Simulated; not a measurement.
Results of PBE (plane waves, PAW) for rock-salt ScN.

Settings: plane-wave cutoff 520 eV, 14×14×14 k mesh, Fermi–Dirac smearing 0.01 eV, scalar-relativistic PAW data made under PBE.

Computed at the level's own relaxed cell.

Give the computed equilibrium volume per atom, bulk modulus B0, lattice constant a and pressure derivative B′ of the bulk modulus.


equilibrium volume per atom: 11.48 Å³/atom
bulk modulus B0: 198 GPa
lattice constant a: 4.511 Å
pressure derivative B′ of the bulk modulus: 4.1

The run finds no gap.

Measured, for comparison: equilibrium volume per atom 11.40 Å³/atom (room temperature, no zero-point or thermal correction; as tabulated in Ekuma et al. (2012), arXiv:1206.4277); lattice constant a 4.501 Å (room temperature, no zero-point or thermal correction, our sources range from 4.500 to 4.520; as tabulated in Ekuma et al. (2012), arXiv:1206.4277). Computed (rounded) less measured: equilibrium volume per atom +0.7 %, lattice constant a +0.2 % (inside the range of the sources held).

Note: the gap of the solid is closed in this run; this level leaves the solid without a gap, although one is measured.

It cost very roughly 22 core-seconds of CPU time.
